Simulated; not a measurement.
Ba:
```
Ba
1.0
   -2.37569     2.37569     2.37569
    2.37569    -2.37569     2.37569
    2.37569     2.37569    -2.37569
Ba
1
Direct
  0.00000   0.00000   0.00000
```

Relaxed with LDA. Special points in fractions of this cell's reciprocal vectors: Γ (0.000, 0.000, 0.000); H (0.500, -0.500, 0.500); N (0.000, 0.000, 0.500); P (0.250, 0.250, 0.250).

Q: List the band energies nearest the Fermi level at these points for LDA in a plane-wave PAW code.

A: In eV from the Fermi level; about four levels below and three above (degenerate sets whole), none deeper than 8.9 eV; points with the same levels are listed once.

| k | below | above |
|---|---|---|
| Γ | -2.81 | 1.95 1.95 1.95 |
| H | -0.77 -0.77 | 4.62 4.62 4.62 |
| N | -1.02 | 0.62 1.85 3.66 |
| P | – | 0.70 0.70 0.70 |

Space group Im-3m (bcc (W type)). Symmetry was held in the LDA relaxation. The volume lies 14 % below the measured one (static lattice; 0 K; as given in Gábor I. Csonka, John P. Perdew, Adrienn Ruzsinszky et al., Physical Review B (2009), arXiv:0903.4037). Spin–orbit coupling is left out wherever it is not named.

Potentials: the later of the program's two PAW sets.
